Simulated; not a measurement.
# The cluster Au₂Br+: single points with varied inputs

How do the results and run time of the cluster Au₂Br+ respond when the settings are drawn wide?

The runs use an electronic-structure code, Gaussian basis; the settings change from run to run.

1 further run of the same task is left out (set aside as unsound or not needed). Runs told in other sessions of the task aren't counted.

## Step 1: The molecule

The structure was relaxed beforehand with r2SCAN-D4 in a triple-zeta def2 set. Au takes a core potential in def2 sets; no spin-orbit term is included.

3 atoms, charge 1, spin multiplicity 1.

Atoms are counted from 1 here; the program's logs count them from 0.

Bond lengths: Au1–Br3 2.423 Å, Au2–Br3 2.423 Å. Angles: Au1–Br3–Au2 71.2°.

## Step 2: SVWN5/def2-mTZVP

in.yaml reads:

```yaml
crystal:
  periodic: [false, false, false]
  atoms:
    - {symbol: Au, position_ang: [-1.231521, 0.209876, -0.927400]}
    - {symbol: Au, position_ang: [0.456787, 0.798517, 1.254684]}
    - {symbol: Br, position_ang: [0.774723, -1.008394, -0.327283]}
basis:
  gaussian: {orbitals: def2-mTZVP}
total_charge: 1
hamiltonian: {xc: {name: SVWN5}}
scf: {omitted_lower_state_checks: [starts]}
```

Run with:

```console
> dft run in.yaml --threads 4 --pin off --events-out ev --progress --plain --max-ram 3916MiB
```

What it wrote:

```text
Functional definition: SVWN5
  name "SVWN5"
  cite "Dirac, Proc. Camb. Phil. Soc. 26, 376 (1930) doi:10.1017/S0305004100016108"
  cite "Slater, Phys. Rev. 81, 385 (1951) doi:10.1103/PhysRev.81.385"
  cite "Vosko, Wilk & Nusair, Can. J. Phys. 58, 1200 (1980) doi:10.1139/p80-159"
  exchange = slater_x
  correlation = vwn5_c
these checks for a lower state are left out or cut short: starts
1018 factors; their error is unknown
mean field evaluation 1: about -77314.4476 eV, gradient 5.3e1 eV
mean field evaluation 2: about -77289.4536 eV, gradient 1.2e2 eV
mean field evaluation 4: about -77318.9591 eV, gradient 1.2e1 eV
mean field evaluation 8: about -77319.3594 eV, gradient 5.0e-2 eV
mean field evaluation 16: about -77319.3295 eV, gradient 6.5e-5 eV
mean field -77319.32951373 eV, -2841.4329507056 hartree, gradient 6.5e-5 eV, S^2 0.000000; 0 other end points of the search recorded, 0 dependent functions left out
reference -77319.32955838 eV, -2841.4329523464 hartree; 36, 36 occupied and 72, 72 virtual orbitals, 1018 factors
Total energy: -77319.32955838 eV, -2841.4329523464 hartree
Checks for a lower state left out: starts
```

It took 0.55 s on 4 threads of Intel Xeon Platinum 8259CL at 2.50GHz, shared host.

## Step 3: SVWN5/def2-TZVPD

Set apart from the defaults: unrestricted orbitals.

Changes to in.yaml since step 2:

```diff
@@ -7,4 +7,5 @@
 basis:
-  gaussian: {orbitals: def2-mTZVP}
+  gaussian: {orbitals: def2-TZVPD}
 total_charge: 1
+magnetization: {spin_polarized: true, initial_magnetization: 0}
 hamiltonian: {xc: {name: SVWN5}}
```

The command is unchanged.

What it wrote:

```text
Functional definition: SVWN5
  name "SVWN5"
  cite "Dirac, Proc. Camb. Phil. Soc. 26, 376 (1930) doi:10.1017/S0305004100016108"
  cite "Slater, Phys. Rev. 81, 385 (1951) doi:10.1103/PhysRev.81.385"
  cite "Vosko, Wilk & Nusair, Can. J. Phys. 58, 1200 (1980) doi:10.1139/p80-159"
  exchange = slater_x
  correlation = vwn5_c
these checks for a lower state are left out or cut short: starts
1156 factors; their error is unknown
mean field evaluation 1: about -77314.1157 eV, gradient 4.1e1 eV
mean field evaluation 2: about -77279.5029 eV, gradient 1.0e2 eV
mean field evaluation 4: about -77319.1500 eV, gradient 1.1e1 eV
mean field evaluation 8: about -77319.8084 eV, gradient 3.2e-2 eV
mean field evaluation 16: about -77319.8001 eV, gradient 1.6e-4 eV
mean field -77319.80005080 eV, -2841.4502426239 hartree, gradient 1.4e-5 eV, S^2 0.000000; 0 other end points of the search recorded, 0 dependent functions left out
reference -77319.80009423 eV, -2841.4502442202 hartree; 36, 36 occupied and 107, 107 virtual orbitals, 1156 factors
Total energy: -77319.80009423 eV, -2841.4502442202 hartree
Checks for a lower state left out: starts
```

Run time: 1.2 s. Hardware: 4 threads of Intel Xeon Platinum 8259CL at 2.50GHz, shared host.

⟨S²⟩ 0.000.

## Step 4: BHLYP/def2-TZVP

This run has multiplicity 3, restricted open-shell orbitals, D3(BJ) dispersion, the search for lower states set to full.

in.yaml reads:

```yaml
crystal:
  periodic: [false, false, false]
  atoms:
    - {symbol: Au, position_ang: [-1.231521, 0.209876, -0.927400]}
    - {symbol: Au, position_ang: [0.456787, 0.798517, 1.254684]}
    - {symbol: Br, position_ang: [0.774723, -1.008394, -0.327283]}
basis:
  gaussian: {orbitals: def2-TZVP}
total_charge: 1
magnetization: {spin_polarized: false, initial_magnetization: 2}
hamiltonian: {xc: {name: BHLYP}, dispersion: d3bj}
scf: {lower_state_search: full}
```

Same command.

What it wrote (excerpt; [...] marks lines left out):

```text
Functional definition: BHLYP
  name "BHLYP"
  cite "Becke, J. Chem. Phys. 98, 1372 (1993) doi:10.1063/1.464304"
  cite "Becke, Phys. Rev. A 38, 3098 (1988) doi:10.1103/PhysRevA.38.3098"
  cite "Lee, Yang & Parr, Phys. Rev. B 37, 785 (1988) doi:10.1103/PhysRevB.37.785"
[...]
1074 factors; integrals over basis functions are off by at most 6.0e-4 eV
[...]
mean field -77416.35169624 eV, -2844.9984501488 hartree, gradient 2.3e-5 eV, S^2 2.000000; 17 other end points of the search recorded, 0 dependent functions left out
reference -77416.35184704 eV, -2844.9984556906 hartree; 37, 35 occupied and 91, 93 virtual orbitals, 1074 factors
Total energy: -77416.63106669 eV, -2845.0087168236 hartree
```

Wall time 46 s (4 threads of Intel Xeon Platinum 8259CL at 2.50GHz, shared host); peak memory 0.57 GiB.

## Step 5: B3LYP5/def2-mTZVPP

in.yaml reads:

```yaml
crystal:
  periodic: [false, false, false]
  atoms:
    - {symbol: Au, position_ang: [-1.231521, 0.209876, -0.927400]}
    - {symbol: Au, position_ang: [0.456787, 0.798517, 1.254684]}
    - {symbol: Br, position_ang: [0.774723, -1.008394, -0.327283]}
basis:
  gaussian: {orbitals: def2-mTZVPP}
total_charge: 1
hamiltonian: {xc: {name: B3LYP5}}
scf: {omitted_lower_state_checks: [starts]}
output: {forces: true}
```

Same command.

What it wrote (excerpt; [...] marks lines left out):

```text
Functional definition: B3LYP5
  name "B3LYP5"
  cite "Stephens, Devlin, Chabalowski & Frisch, J. Phys. Chem. 98, 11623 (1994) doi:10.1021/j100096a001"
  cite "Becke, Phys. Rev. A 38, 3098 (1988) doi:10.1103/PhysRevA.38.3098"
  cite "Lee, Yang & Parr, Phys. Rev. B 37, 785 (1988) doi:10.1103/PhysRevB.37.785"
  cite "Vosko, Wilk & Nusair, Can. J. Phys. 58, 1200 (1980) doi:10.1139/p80-159"
[...]
1177 factors; integrals over basis functions are off by at most 2.5e-4 eV
[...]
mean field -77421.90480531 eV, -2845.2025231433 hartree, gradient 4.8e-5 eV, S^2 0.000000; 0 other end points of the search recorded, 0 dependent functions left out
[...]
reference -77421.90503401 eV, -2845.2025315477 hartree; 36, 36 occupied and 72, 72 virtual orbitals, 1177 factors
Total energy: -77421.90503401 eV, -2845.2025315477 hartree
Atom 0 at    -1.231521     0.209876    -0.927400 Å, force    -0.763671     0.214833    -0.487081 eV/Å
Atom 1 at     0.456787     0.798517     1.254684 Å, force     0.180453     0.545038     0.734238 eV/Å
Atom 2 at     0.774723    -1.008394    -0.327283 Å, force     0.583217    -0.759870    -0.247157 eV/Å
Dipole moment:    -0.221115     0.287794     0.093398 e Å
Checks for a lower state left out: starts
```

Run time: 2.1 s. Hardware: 4 threads of Intel Xeon Platinum 8259CL at 2.50GHz, shared host.

Largest force 0.989 eV/Å.

## Step 6: The runs in one table

```
             level  charge  multiplicity  geometry  functions  energy (eV)    time
  SVWN5/def2-mTZVP       1             1   relaxed        108   -77319.330  0.55 s
  SVWN5/def2-TZVPD       1             1   relaxed        143   -77319.800   1.2 s
   BHLYP/def2-TZVP       1             3   relaxed        128   -77416.631    46 s
B3LYP5/def2-mTZVPP       1             1   relaxed        108   -77421.905   2.1 s
```

## Step 7: Summary of results

```
                                         quantity                     value
                                             runs                         4
                                         quickest  SVWN5/def2-mTZVP, 0.55 s
                                          slowest     BHLYP/def2-TZVP, 46 s
spread of total energies, same state and geometry                  102.6 eV
```

What this shows: Run time spans a factor of 83, from SVWN5/def2-mTZVP to BHLYP/def2-TZVP. The jobs differ in tasks and options as well as level. Total energies at one charge and spin differ by 103 eV between levels, so only differences within one level mean anything. 
